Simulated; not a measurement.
**BSiH (singlet): inputs that go wrong at distance B2–H3 = 1.913 Å**

2 inputs are run for BSiH (singlet) as typed; the log has to tell whether the result can be used and what must change.

The runs use an electronic-structure code, Gaussian basis; the settings change from run to run.

20 further runs of the same task are left out: 2 for a known fault of the program, 16 that didn't finish, 2 set aside as unsound or not needed.

### 1 The system

The geometry derives from a PBE0/def2-TZVP stationary point (not a proven minimum). One bond is set to the value named and the two fragments are kept rigid.

3 atoms, charge 0, spin multiplicity 1.

Atoms are counted from 1 here; the program's logs count them from 0.

Bond lengths: Si1–B2 1.895 Å.

### 2 Attempt 1

in.yaml

```yaml
crystal:
  periodic: [false, false, false]
  atoms:
    - {symbol: Si, position_ang: [0.000000, 0.000000, -1.901099]}
    - {symbol: B, position_ang: [0.000000, 0.000000, -0.005951]}
    - {symbol: H, position_ang: [0.000000, 0.000000, 1.907049]}
basis:
  gaussian: {orbitals: 6-31G}
magnetization: {spin_polarized: false}
correlation: {method: mp2, frozen_orbitals: {Si: 20}}
output: {forces: true}
```

Started as:

```console
$ dft run in.yaml --threads 1 --pin off --events-out ev --progress --plain --max-ram 2393MiB
```

The program printed:

```text
Functional definition: HF
  name "HF"
  cite "Fock, Z. Phys. 61, 126 (1930) doi:10.1007/BF01340294"
  parent pbe
  exchange = exact_x
  correlation = 0
Error: "frozen_orbitals" has no count for B
```

It took 0.03 s on 1 thread of Arm Neoverse V2, shared host.

What is wrong: The run was refused. The frozen-orbital counts are incomplete or too large. Fix: leave frozen_orbitals out, or give each element a count that its core has.

### 3 Attempt 2

in.yaml

```yaml
crystal:
  periodic: [false, false, false]
  atoms:
    - {symbol: Si, position_ang: [0.000000, 0.000000, -1.901099]}
    - {symbol: B, position_ang: [0.000000, 0.000000, -0.005951]}
    - {symbol: H, position_ang: [0.000000, 0.000000, 1.907049]}
basis:
  gaussian: {orbitals: cc-pVDZ}
correlation: {method: sc_nevpt2, electrons: outside_noble_gas, active_space: {window: {electrons: 2, orbitals: 2}}}
accuracy: high
magnetization: {spin_polarized: true, initial_magnetization: 0}
```

The command is unchanged.

The program printed:

```text
Error: invalid value for `correlation.active_space`: it starts from restricted Hartree–Fock orbitals; set hamiltonian.xc: hf without magnetization.spin_polarized
```

Wall time 0.03 s (1 thread of Arm Neoverse V2, shared host).

**Diagnosis.** The run was refused. An active space is asked on unrestricted orbitals. Fix: drop spin_polarized: true.

### 4 How the runs ended

| attempt | level | ended | cause | time |
| --- | --- | --- | --- | --- |
| 1 | MP2 on RHF/6-31G | refused | the frozen-orbital counts are incomplete or too large | 0.03 s |
| 2 | NEVPT2(2,2)/cc-pVDZ | refused | an active space is asked on unrestricted orbitals | 0.03 s |

2 refused.
